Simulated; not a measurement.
**Si₂H₆ (singlet): correlated methods under varied settings at distance Si1–H5 along a hydrogen transfer = 1.381 Å**

What do other methods and options give for Si₂H₆ (singlet) at this geometry, and how long do they take?

Computed with an electronic-structure code, Gaussian basis. Level: the settings change from run to run.

5 further runs of the same task are left out: 4 that didn't finish, 1 set aside as unsound or not needed.

## 1. The geometry

The geometry derives from fragments relaxed apart (PBE0/def2-TZVP) and kept rigid, so it is no stationary point. A hydrogen atom is moved between rigid fragments.

8 atoms, charge 0, spin multiplicity 1.

Atoms are counted from 1 here; the program's logs count them from 0.

Bond lengths: Si1–H2 1.485 Å, Si1–H3 1.485 Å, Si1–H4 1.485 Å, Si1–H5 1.381 Å, Si6–H7 1.526 Å, Si6–H8 1.526 Å. Angles: H2–Si1–H3 109.5°, H2–Si1–H4 109.5°, H2–Si1–H5 109.5°, H3–Si1–H4 109.5°, H3–Si1–H5 109.5°, H4–Si1–H5 109.5°, H7–Si6–H8 91.2°.

## 2. CCSD(T) on UHF/STO-3G

The input, in.yaml:

```yaml
crystal:
  periodic: [false, false, false]
  atoms:
    - {symbol: Si, position_ang: [-1.614212, 0.028327, 0.000000]}
    - {symbol: H, position_ang: [-2.109084, 1.428035, 0.000001]}
    - {symbol: H, position_ang: [-2.109083, -0.671527, 1.212183]}
    - {symbol: H, position_ang: [-2.109084, -0.671527, -1.212182]}
    - {symbol: H, position_ang: [-0.233212, 0.028327, 0.000000]}
    - {symbol: Si, position_ang: [1.684788, 0.028327, -0.000001]}
    - {symbol: H, position_ang: [2.296968, -0.845957, 1.090012]}
    - {symbol: H, position_ang: [2.296968, -0.845957, -1.090013]}
basis:
  gaussian: {orbitals: STO-3G}
magnetization: {spin_polarized: true, initial_magnetization: 0}
hamiltonian: {pseudopotentials: {relativity: none}}
correlation: {method: ccsd_t, electrons: all}
scf: {lower_state_search: off}
```

Launch:

```
> dft run in.yaml --threads 1 --pin off --events-out ev --progress --plain --max-ram 2393MiB
```

Output:

```text
Functional definition: HF
  name "HF"
  cite "Fock, Z. Phys. 61, 126 (1930) doi:10.1007/BF01340294"
  parent pbe
  exchange = exact_x
  correlation = 0
these checks for a lower state are left out or cut short: stability, starts, cluster_reference, orbital_swaps, neighbouring_geometries, increment
261 factors; integrals over basis functions are off by at most 4.6e-5 eV
mean field evaluation 1: about -15633.7616 eV, gradient 7.1e0 eV
mean field evaluation 2: about -15633.7875 eV, gradient 7.1e0 eV
mean field evaluation 4: about -15634.3413 eV, gradient 3.3e-1 eV
mean field evaluation 8: about -15634.3426 eV, gradient 2.7e-6 eV
mean field -15634.34255085 eV, -574.5514914059 hartree, gradient 2.5e-6 eV, S^2 0.000000; 0 other end points of the search recorded, 0 dependent functions left out
reference -15634.34255085 eV, -574.5514914059 hartree; 17, 17 occupied and 7, 7 virtual orbitals, 261 factors
second order -2.41094235 eV of doubles, -0.00000000 eV of singles
cycle   1  -3.10532855 eV  change   -6.9e-1 eV  update   7.5e-2
cycle   2  -3.51629103 eV  change   -4.1e-1 eV  update   3.1e-2
cycle   3  -3.52446041 eV  change   -8.2e-3 eV  update   6.9e-3
cycle   4  -3.52703065 eV  change   -2.6e-3 eV  update   2.6e-3
cycle   5  -3.52689633 eV  change    1.3e-4 eV  update   8.8e-4
cycle   6  -3.52641801 eV  change    4.8e-4 eV  update   3.7e-4
cycle   7  -3.52646837 eV  change   -5.0e-5 eV  update   1.5e-4
cycle   8  -3.52653314 eV  change   -6.5e-5 eV  update   6.1e-5
cycle   9  -3.52651256 eV  change    2.1e-5 eV  update   2.7e-5
perturbative correction -0.02562328 eV, -0.0009416383 hartree
Total energy: -15637.89468670 eV, -574.6820299906 hartree
Checks for a lower state left out: stability, starts, cluster_reference, orbital_swaps, neighbouring_geometries, increment
```

Wall time 1.2 s (1 thread of AMD EPYC 7R43, shared host).

From the report: ⟨S²⟩ of the determinant 0.000 (pure singlet: 0.00); correlation -3.5521 eV; T1 0.004; largest double amplitude 0.12.

## 3. CCSD on RHF/def2-SVP

Edit in.yaml of step 2 so:

```diff
@@ -12,6 +12,6 @@
 basis:
-  gaussian: {orbitals: STO-3G}
-magnetization: {spin_polarized: true, initial_magnetization: 0}
-hamiltonian: {pseudopotentials: {relativity: none}}
-correlation: {method: ccsd_t, electrons: all}
+  gaussian: {orbitals: def2-SVP}
+magnetization: {spin_polarized: false}
+correlation: {method: ccsd, electrons: outside_noble_gas}
+accuracy: high
 scf: {lower_state_search: off}
```

Same command.

Output, shortened:

```text
Functional definition: HF
  name "HF"
  cite "Fock, Z. Phys. 61, 126 (1930) doi:10.1007/BF01340294"
  parent pbe
[...]
1365 factors; integrals over basis functions are off by at most 3.7e-9 eV
[...]
mean field -15811.14577774 eV, -581.0488901522 hartree, gradient 8.0e-9 eV, S^2 0.000000; 0 other end points of the search recorded, 0 dependent functions left out
10 core orbitals not correlated: weight in the atoms' cores, before any rotation towards them, 1.000 or more for the frozen orbitals, at most 0.000 for the correlated occupied ones
reference -15811.14577774 eV, -581.0488901522 hartree; 7, 7 occupied and 49, 49 virtual orbitals, 1365 factors
second order -5.75410658 eV of doubles, -0.00000000 eV of singles
cycle   1  -6.83565819 eV  change    -1.1e0 eV  update   8.0e-2
[...]
cycle  24  -7.25453234 eV  change   3.2e-10 eV  update   1.0e-9
Total energy: -15818.40031008 eV, -581.3154892985 hartree
Checks for a lower state left out: stability, starts, cluster_reference, orbital_swaps, neighbouring_geometries, increment
```

Run time: 2.9 s. Hardware: 1 thread of AMD EPYC 7R43, shared host.

From the report: correlation -7.2545 eV; T1 0.014; largest double amplitude 0.08.

## 4. CCSDT(Q)/B/6-31G

Edit in.yaml of step 3 so:

```diff
@@ -12,6 +12,5 @@
 basis:
-  gaussian: {orbitals: def2-SVP}
+  gaussian: {orbitals: 6-31G}
 magnetization: {spin_polarized: false}
-correlation: {method: ccsd, electrons: outside_noble_gas}
-accuracy: high
-scf: {lower_state_search: off}
+hamiltonian: {xc: {name: PBE}}
+correlation: {method: ccsdt_q_b, electrons: outside_noble_gas, diis_vectors: 1}
```

Same command.

Output, shortened:

```text
Functional definition: PBE
  name "PBE"
  cite "Perdew, Burke & Ernzerhof, Phys. Rev. Lett. 77, 3865 (1996) doi:10.1103/PhysRevLett.77.3865"
  parent pbe
[...]
851 factors; integrals over basis functions are off by at most 1.3e-7 eV
[...]
mean field -15838.66415239 eV, -582.0601717680 hartree, gradient 2.4e-6 eV, S^2 0.000000; 0 other end points of the search recorded, 0 dependent functions left out
10 core orbitals not correlated: weight in the atoms' cores, before any rotation towards them, 1.000 or more for the frozen orbitals, at most 0.000 for the correlated occupied ones
reference -15812.36837665 eV, -581.0938198335 hartree; 7, 7 occupied and 21, 21 virtual orbitals, 851 factors
second order -3.22401625 eV of doubles, -0.34062120 eV of singles
cycle   1  -4.24667282 eV  change   -7.0e-1 eV  update   7.3e-2
[...]
cycle  27  -4.65030117 eV  change   -1.2e-7 eV  update   1.7e-6
perturbative correction -0.00285991 eV, -0.0001050997 hartree
Total energy: -15817.02153773 eV, -581.2648203492 hartree
```

It took 9 s on 1 thread of AMD EPYC 7R43, shared host.

From the report: correlation -4.6532 eV; T1 0.024; largest double amplitude 0.09. The orbitals are Kohn-Sham ones, so correlation energy and T1 don't compare with those on Hartree-Fock orbitals.

## 5. CCSD(T) on UHF/def2-SVP

Edit in.yaml of step 4 so:

```diff
@@ -12,5 +12,5 @@
 basis:
-  gaussian: {orbitals: 6-31G}
-magnetization: {spin_polarized: false}
-hamiltonian: {xc: {name: PBE}}
-correlation: {method: ccsdt_q_b, electrons: outside_noble_gas, diis_vectors: 1}
+  gaussian: {orbitals: def2-SVP}
+magnetization: {spin_polarized: true, initial_magnetization: 0}
+correlation: {method: ccsd_t, electrons: valence}
+output: {forces: true}
```

Launched as before.

Output, shortened:

```text
Functional definition: HF
  name "HF"
  cite "Fock, Z. Phys. 61, 126 (1930) doi:10.1007/BF01340294"
  parent pbe
[...]
643 factors; integrals over basis functions are off by at most 1.5e-3 eV
[...]
mean field -15811.15274061 eV, -581.0491460331 hartree, gradient 9.5e-6 eV, S^2 0.124666; 5 other end points of the search recorded, 0 dependent functions left out
determinant -15811.15274061 eV, -581.0491460331 hartree, with singles and doubles -15818.38605138 eV, -581.3149653009 hartree
determinant -15809.54672765 eV, -580.9901261455 hartree, with singles and doubles -15816.56419235 eV, -581.2480132166 hartree
determinant -15811.14573511 eV, -581.0488885856 hartree, with singles and doubles -15818.40021957 eV, -581.3154859723 hartree
determinant -15811.15274061 eV, -581.0491460331 hartree, with singles and doubles -15818.39674238 eV, -581.3153581880 hartree
[...]
cycle   2  -7.25456745 eV  change    4.6e-6 eV  update   1.3e-6
perturbative correction -0.15761057 eV, -0.0057920817 hartree
[...]
Total energy: -15818.55791313 eV, -581.3212811038 hartree
Atom 0 at    -1.614212     0.028327     0.000000 Å, force    -3.501614    -0.265693     0.000000 eV/Å
Atom 1 at    -2.109084     1.428035     0.000001 Å, force     0.179777     0.003796     0.000000 eV/Å
Atom 2 at    -2.109083    -0.671527     1.212183 Å, force     0.024028    -0.005498     0.013950 eV/Å
Atom 3 at    -2.109084    -0.671527    -1.212182 Å, force     0.024028    -0.005498    -0.013950 eV/Å
Atom 4 at    -0.233212     0.028327     0.000000 Å, force     2.271634    -0.337121    -0.000000 eV/Å
Atom 5 at     1.684788     0.028327    -0.000001 Å, force     2.086421     1.238048     0.000000 eV/Å
Atom 6 at     2.296968    -0.845957     1.090012 Å, force    -0.542137    -0.314017     0.108337 eV/Å
Atom 7 at     2.296968    -0.845957    -1.090013 Å, force    -0.542137    -0.314017    -0.108337 eV/Å
Dipole moment:    -0.348016    -0.066637     0.000000 e Å
```

It took 29 s on 1 thread of AMD EPYC 7R43, shared host; peak memory 0.32 GiB.

From the report: ⟨S²⟩ of the determinant 0.000 (pure singlet: 0.00); correlation -7.4122 eV; T1 0.014; largest double amplitude 0.08.

## 6. The runs in one table

| level | correlated | functions | energy (eV) | time |
| --- | --- | --- | --- | --- |
| CCSD(T) on UHF/STO-3G | all | 24 | -15637.8947 | 1.2 s |
| CCSD on RHF/def2-SVP | outside noble gas | 66 | -15818.4003 | 2.9 s |
| CCSDT(Q)/B/6-31G (on PBE orbitals) | outside noble gas | 38 | -15817.0215 | 9 s |
| CCSD(T) on UHF/def2-SVP | valence | 66 | -15818.5579 | 29 s |

## 7. What came out

| quantity | value |
| --- | --- |
| runs | 4 |
| quickest | CCSD(T) on UHF/STO-3G, 1.2 s |
| slowest | CCSD(T) on UHF/def2-SVP, 29 s |

**Reading.** Total energies in different bases, with other cores or another treatment of relativity can't be set against each other. 
